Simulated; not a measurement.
**Equilibrium lattice constant a of rock-salt ScN: levels of theory against measurement**

Reference value: 4.501 Å (measured, room temperature, not corrected to a static lattice, our sources range from 4.500 to 4.520; as tabulated in Ekuma et al. (2012), arXiv:1206.4277).

```
level (code)           value (Å)
---------------------  ---------
LDA               4.428
PBE                   …
r²SCAN+rVV10      4.489
r²SCANh           4.493
Hartree–Fock      4.562
```

Problem. Some entries are withheld; supply them.

Solution. 
- PBE, value (Å): 4.511

Differences against the reference: LDA -1.62 %, PBE +0.22 %, r²SCAN+rVV10 -0.27 %, r²SCANh -0.18 %, Hartree–Fock +1.36 %.

The reference is not for a static lattice or low temperature, so close values are not ranked against it. Off by more than 1.25 %, or 1.75 % on the side where a correction would as a rule narrow the miss (bounds picked here): Hartree–Fock (+1.36 %).

The reference isn't brought to a static lattice, while the calculations are for one, so the differences are not the levels' errors alone. A static lattice is as a rule a little smaller than the measured one.  Cutoffs and k meshes differ between the levels. The program's density-functional and Hartree–Fock values are scalar-relativistic unless marked +SOC, with PAW data made under PBE.

Differences are worked out from the printed values.
